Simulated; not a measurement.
## Computed properties of Ga2O3

Ga₂O₃:
```yaml
crystal:
  lattice:
    - [6.13802, 1.52373, 0.00000]
    - [-6.13802, 1.52373, 0.00000]
    - [-1.37788, 0.00000, 5.64464]
  atoms:
    - { symbol: Ga, position: [0.90951, 0.09049, 0.70469] }
    - { symbol: Ga, position: [0.09049, 0.90951, 0.29531] }
    - { symbol: Ga, position: [0.65876, 0.34124, 0.81446] }
    - { symbol: Ga, position: [0.34124, 0.65876, 0.18554] }
    - { symbol: O, position: [0.82677, 0.17323, 0.93725] }
    - { symbol: O, position: [0.17323, 0.82677, 0.06275] }
    - { symbol: O, position: [0.83474, 0.16526, 0.39046] }
    - { symbol: O, position: [0.16526, 0.83474, 0.60954] }
    - { symbol: O, position: [0.49626, 0.50374, 0.75594] }
    - { symbol: O, position: [0.50374, 0.49626, 0.24406] }
```

Space group C2/m (No. 12); conventional cell a = 12.276 Å, b = 3.047 Å, c = 5.810 Å, α = 90.00°, β = 103.72°, γ = 90.00°.

Method: plane-wave PAW PBEsol. Geometry: relaxed at this level of theory. Other levels are named where they apply.

**Cell and energy**

Volume per atom: 10.56 Å³
Density: 5.90 g/cm³
Formation energy from the elements (no fitted shifts): -1.89 eV/atom

**Electronic structure**

* **Band gap**: 2.22 eV (smallest direct gap 2.24 eV)
* **Valence-band maximum**: on the M2–D line, 20 % of the way from M2 (k = 0.448, 0.453, -0.500 in fractions of the reciprocal vectors)
* **Conduction-band minimum**: at Γ
* **Electron effective mass**: 0.22, 0.23, 0.24 mₑ (principal values)
* **Electron effective mass with spin–orbit coupling**: 0.22, 0.23, 0.24 mₑ (principal values)
* **Hole effective mass**: 3.1, 3.4, 4.4 mₑ (principal values)
* **Hole effective mass with spin–orbit coupling**: 3.1, 3.4, 4.4 mₑ (principal values)
* **HSE06 gap on the PBEsol cell**: 4.12 eV
* **Gap with spin–orbit coupling**: 2.22 eV

**Mechanics**

Bulk modulus (Birch–Murnaghan fit): 162 GPa
Pressure derivative B′: 2.0
Elastic constants (relaxed ions, GPa): C11 = 223, C22 = 332, C33 = 328, C12 = 117, C13 = 130, C23 = 80.2, C44 = 51.8, C55 = 65.9, C66 = 91.7, C15 = -17.4, C25 = 11.7, C35 = 7.7, C46 = 18.4
Mechanical stability: stable (all eigenvalues of C positive)
Hill bulk and shear moduli: 170 and 72.8 GPa
Young's modulus: 191 GPa
Poisson's ratio: 0.31
Debye temperature from the elastic constants: 534 K

**Dielectric response**

- Electronic dielectric constant ε∞ (DFPT) = 4.11 (xx), 4.21 (yy), 4.22 (zz)
- Static dielectric constant ε0 (ions relaxed, cell fixed) = 11.1 (xx), 10.9 (yy), 13.6 (zz)
- Born charges (a third of the trace) = Ga +2.90 to +3.27, O -2.17 to -1.98 e

**Phonons**

- Highest zone-centre frequency (without LO–TO term) = 734 cm⁻¹
- Zone-centre stability = no imaginary mode at Γ

Measured values beside these (the calculation is for a static lattice, so differences also hold thermal and zero-point effects unless the basis says static lattice):

| quantity | measured | PBEsol | basis and source |
|---|---|---|---|
| gap (eV) | 4.85 | 2.22 (2.22 with spin–orbit coupling); HSE06 4.12 | ARPES, indirect, as cited; room temperature; as given in Kelsey A. Mengle, Guangsha Shi, Dylan Bayerl et al., Applied Physics Letters (2016), arXiv:1902.02681 |

The cell was relaxed with PBEsol under the symmetry of its start. The references are the lowest solids computed at this level, not always the standard phases (solids in place of the gases). Spin–orbit coupling is left out wherever it is not named.

Potentials: the later of the program's two PAW sets.
